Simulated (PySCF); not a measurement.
# S2F2 (Thio-thionyl fluoride): SVWN5/STO-6G

Aim: the vertical ionisation energy of S2F2 (Thio-thionyl fluoride) at SVWN5/STO-6G, from 2 runs. 

Program for the calculation: PySCF 2.14.0.

8 further runs of the same task are left out: 8 set aside as unsound or not needed.

### Step 1. The structure to begin with

S2F2 has 4 atoms, charge 0, and is taken as a singlet. As SMILES, `FS(F)=S`. The shape is that of a PBE0-D4/def2-TZVP optimisation.

Bond lengths: F1–S2 1.606 Å, S2–F3 1.606 Å, S2–S4 1.859 Å. Angles: F1–S2–F3 92.0°, F1–S2–S4 107.9°, F3–S2–S4 107.9°.

### Step 2. A single-point energy at SVWN5/STO-6G

The input, job.py:

```python
from pyscf import gto, dft

mol = gto.M(
    atom=[
    ('F', (0.734930, 0.336790, 1.199050)),
    ('S', (-0.480890, -0.090070, 0.240730)),
    ('F', (0.313460, -1.382440, -0.286190)),
    ('S', (-0.567510, 1.135710, -1.153590)),
],
    verbose=4,
    max_memory=1860,
    spin=0,
    basis='sto-6g',
)

calc0 = dft.RKS(mol, xc='svwn')
calc0.grids.level = 5
calc0.conv_tol = 1e-10
calc0.kernel()
if not calc0.converged:
    calc0 = calc0.newton().run(calc0.mo_coeff, calc0.mo_occ)

etot = calc0.e_tot
print('E(%s) = %.9f' % ('SVWN5', etot))
```

Launch:

```
$ OMP_NUM_THREADS=1 python job.py
```

What it wrote:

```text
PySCF version 2.14.0

[INPUT] num. atoms = 4
[INPUT] num. electrons = 50
[INPUT] charge = 0
[INPUT] spin (= nelec alpha-beta = 2S) = 0
[INPUT] symmetry False subgroup None
[INPUT] Mole.unit = angstrom
[INPUT] Symbol           X                Y                Z      unit          X                Y                Z       unit  Magmom
[INPUT]  1 F      0.734930000000   0.336790000000   1.199050000000 AA    1.388816420727   0.636440861492   2.265876109660 Bohr   0.0
[INPUT]  2 S     -0.480890000000  -0.090070000000   0.240730000000 AA   -0.908750396042  -0.170207632040   0.454913769967 Bohr   0.0
[INPUT]  3 F      0.313460000000  -1.382440000000  -0.286190000000 AA    0.592353551006  -2.612432983644  -0.540820719589 Bohr   0.0
[INPUT]  4 S     -0.567510000000   1.135710000000  -1.153590000000 AA   -1.072438472952   2.146180856930  -2.179969160037 Bohr   0.0

nuclear repulsion = 240.671041824325
number of shells = 16
number of NR pGTOs = 168
number of NR cGTOs = 28
basis = sto-6g
ecp = {}

******** <class 'pyscf.dft.rks.RKS'> ********
method = RKS
initial guess = minao
damping factor = 0
level_shift factor = 0
DIIS = <class 'pyscf.scf.diis.CDIIS'>
diis_start_cycle = 1
diis_space = 8
diis_damp = 0
SCF conv_tol = 1e-10
SCF conv_tol_grad = None
SCF max_cycles = 50
direct_scf = True
direct_scf_tol = 1e-13
XC library pyscf.dft.libxc version 7.0.0
    S. Lehtola, C. Steigemann, M. J.T. Oliveira, and M. A.L. Marques.,  SoftwareX 7, 1–5 (2018)
XC functionals = svwn
    P. A. M. Dirac.,  Math. Proc. Cambridge Philos. Soc. 26, 376 (1930)
    F. Bloch.,  Z. Phys. 57, 545 (1929)
    S. H. Vosko, L. Wilk, and M. Nusair.,  Can. J. Phys. 58, 1200 (1980)
radial grids:
    Treutler-Ahlrichs [JCP 102, 346 (1995); DOI:10.1063/1.469408] (M4) radial grids

becke partition: Becke, JCP 88, 2547 (1988); DOI:10.1063/1.454033
pruning grids: <function nwchem_prune>
grids dens level: 5
symmetrized grids: False
atomic radii adjust function: <function treutler_atomic_radii_adjust>
small_rho_cutoff = 0
Set gradient conv threshold to 1e-05
Initial guess from minao.
tot grids = 173856
init E= -988.540593185122
  HOMO = -0.273972280142672  LUMO = -0.0552162572298636  gap/eV = 5.95265
cycle= 1 E= -987.716788355838  delta_E= 0.824  |g|= 0.744  |ddm|= 3.15
  HOMO = -0.00798094786957609  LUMO = 0.0616952447831708  gap/eV = 1.89599
cycle= 2 E= -987.066398256257  delta_E= 0.65  |g|= 1.49  |ddm|= 3.73
  HOMO = -0.0314342764934833  LUMO = 0.121955084368668  gap/eV = 4.17394
cycle= 3 E= -987.607432876617  delta_E= -0.541  |g|= 0.896  |ddm|= 3.39
  HOMO = -0.042876052712747  LUMO = 0.0830621934037751  gap/eV = 3.42695
cycle= 4 E= -987.925958292304  delta_E= -0.319  |g|= 0.211  |ddm|=    2
  HOMO = -0.0565049233493547  LUMO = 0.0820482470409641  gap/eV = 3.77022
cycle= 5 E= -987.944298347554  delta_E= -0.0183  |g|= 0.0345  |ddm|= 0.392
  HOMO = -0.0564276948557941  LUMO = 0.0838322707920029  gap/eV = 3.81667
cycle= 6 E= -987.944768535481  delta_E= -0.00047  |g|= 0.00332  |ddm|= 0.0575
  HOMO = -0.0566253544545886  LUMO = 0.0840096215094168  gap/eV = 3.82687
cycle= 7 E= -987.944773001461  delta_E= -4.47e-06  |g|= 0.000188  |ddm|= 0.00633
  HOMO = -0.0566141207752728  LUMO = 0.0840092417695067  gap/eV = 3.82656
cycle= 8 E= -987.944773015714  delta_E= -1.43e-08  |g|= 0.000133  |ddm|= 0.000752
  HOMO = -0.0566137680467119  LUMO = 0.084008952686703  gap/eV = 3.82654
cycle= 9 E= -987.944773023109  delta_E= -7.39e-09  |g|= 2.9e-05  |ddm|= 0.000286
  HOMO = -0.056613401111052  LUMO = 0.0840083997092607  gap/eV = 3.82651
cycle= 10 E= -987.944773023485  delta_E= -3.76e-10  |g|= 7.2e-07  |ddm|= 5.99e-05
  HOMO = -0.0566133832858304  LUMO = 0.0840084536053814  gap/eV = 3.82652
cycle= 11 E= -987.944773023487  delta_E= -2.27e-12  |g|= 5.58e-08  |ddm|= 3.16e-06
  HOMO = -0.0566133902565171  LUMO = 0.0840084586367576  gap/eV = 3.82652
Extra cycle  E= -987.944773023487  delta_E= 4.55e-13  |g|= 1.55e-07  |ddm|= 4.57e-07
converged SCF energy = -987.944773023487
E(SVWN5) = -987.944773023
```

Run time: 3.9 s. Hardware: 1 thread of Arm Neoverse V1, shared host; peak memory 0.15 GiB.

### Step 3. The doublet cation at the same level

The input, job.py:

```python
from pyscf import gto, dft

mol = gto.M(
    atom='F 0.734930 0.336790 1.199050; S -0.480890 -0.090070 0.240730; F 0.313460 -1.382440 -0.286190; S -0.567510 1.135710 -1.153590',
    verbose=4,
    basis='sto-6g',
    charge=1,
    max_memory=1860,
    spin=1,
)

calc0 = dft.UKS(mol)
calc0.xc = 'svwn'
calc0.grids.level = 5
calc0.conv_tol = 1e-10
calc0.kernel()
if not calc0.converged:
    calc0 = calc0.newton().run(calc0.mo_coeff, calc0.mo_occ)

etot = calc0.e_tot
print('Final energy', etot)
```

Launch:

```
$ OMP_NUM_THREADS=1 python job.py
```

What it wrote:

```text
PySCF version 2.14.0

[INPUT] num. atoms = 4
[INPUT] num. electrons = 49
[INPUT] charge = 1
[INPUT] spin (= nelec alpha-beta = 2S) = 1
[INPUT] symmetry False subgroup None
[INPUT] Mole.unit = angstrom
[INPUT] Symbol           X                Y                Z      unit          X                Y                Z       unit  Magmom
[INPUT]  1 F      0.734930000000   0.336790000000   1.199050000000 AA    1.388816420727   0.636440861492   2.265876109660 Bohr   0.0
[INPUT]  2 S     -0.480890000000  -0.090070000000   0.240730000000 AA   -0.908750396042  -0.170207632040   0.454913769967 Bohr   0.0
[INPUT]  3 F      0.313460000000  -1.382440000000  -0.286190000000 AA    0.592353551006  -2.612432983644  -0.540820719589 Bohr   0.0
[INPUT]  4 S     -0.567510000000   1.135710000000  -1.153590000000 AA   -1.072438472952   2.146180856930  -2.179969160037 Bohr   0.0

nuclear repulsion = 240.671041824325
number of shells = 16
number of NR pGTOs = 168
number of NR cGTOs = 28
basis = sto-6g
ecp = {}

[... 85 lines left out ...]
converged SCF energy = -987.716325638076  <S^2> = 0.75169632  2S+1 = 2.0016956
Final energy -987.7163256380759
```

It took 5.7 s on 1 thread of Arm Neoverse V1, shared host; peak memory 0.15 GiB.

### Step 4. Outcome

Level: SVWN5/STO-6G.

| quantity | value |
| --- | --- |
| singlet S2F2: total energy | -987.94477 Eh |
| singlet S2F2: dipole moment | 1.53 D |
| singlet S2F2: HOMO energy | -1.54 eV |
| singlet S2F2: LUMO energy | 2.29 eV |
| singlet S2F2: HOMO–LUMO gap | 3.83 eV |
| doublet cation: total energy | -987.71633 Eh |
| doublet cation: HOMO energy (highest over α and β) | -11.37 eV |
| doublet cation: LUMO energy (lowest over α and β) | -10.79 eV |
| doublet cation: ⟨S²⟩ | 0.752 |
| vertical ionisation energy (to the doublet cation) | 6.216 eV |

**Reading.** Removing an electron at fixed nuclei costs 6.22 eV (600 kJ/mol). −ε(HOMO) before ionisation, 1.54 eV, is 4.68 eV below this ionisation energy. In a minimal basis such a difference can be off by several eV, whatever the method. Mulliken charges (doublet cation) run from -0.01 on F1 to +0.71 on S2; they depend strongly on the basis.
